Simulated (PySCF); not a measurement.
`ClCCl`: ΔSCF against reference XPS values

What was measured (core binding energies): C 1s of C2 293.81 eV [1]; C 1s of C2 293.86 eV [2]. Sources and the comparison follow the method.

Compound: CH2Cl2.
Numbering: `[Cl:1][CH2:2][Cl:3]`

Computed, not measured: delta-SCF UKS SCAN, pcX-2 on the ionised atom, pcseg-1 elsewhere, spin-free X2C in PySCF 2.14.0. These are vertical core ionisation energies against the vacuum level, from separate self-consistent calculations with and without the core hole.

| atom | environment | level | this calculation (eV) | reference (eV) | difference (eV) | source |
| --- | --- | --- | --- | --- | --- | --- |
| C2 | CCl2 carbon | C 1s | 294.20 | 293.81 | +0.39 | [1] |
| C2 | CCl2 carbon | C 1s | 294.20 | 293.86 | +0.34 | [2] |

[1] measured, gas; Thomas, Saethre, Boerve, Bozek, Huttula, Kukk, J. Phys. Chem. A 2004, 108, 4983 (carbon 1s photoelectron spectroscopy of halomethanes) Note: vertical.
[2] measured, gas; Wang, Chong, Molecules 2025, 30, 2887 (The role of exchange energy in modeling core-electron binding energies of strongly polar bonds) Note: vertical.

**Question.** How far is it from the measured entries?

**Answer.** Over the 2 different measured values (1 distinct line) the mean signed difference is +0.36 eV, the mean unsigned one 0.36 eV and the largest 0.39 eV. The calculation is vertical and has no vibrational structure, and measured positions depend on the energy calibration.

**Question.** What does the calculation give for the levels without a reference value here?

**Answer.** Cl1/Cl3 Cl 1s 2829.26 eV; Cl1/Cl3 Cl 2p3/2 206.69 eV.

Atoms equivalent by their bonding share one computed value, that of the first of them. 2p3/2 and 2p1/2 are the ΔSCF energy of one spin-free 2p hole plus the eigenvalues of a spin–orbit and ligand-field matrix of the shell. 2p1/2 minus 2p3/2 (ligand field included): Cl 1.65 eV. Isolated species at its PBE0-D3(BJ)/def2-SVP geometry, gas phase.

Time: 3.8 s wall; peak memory 0.30 GiB. Hardware: one thread, Arm Neoverse V2 (aarch64), shared host with 32 logical CPUs at a one-minute load of 17.
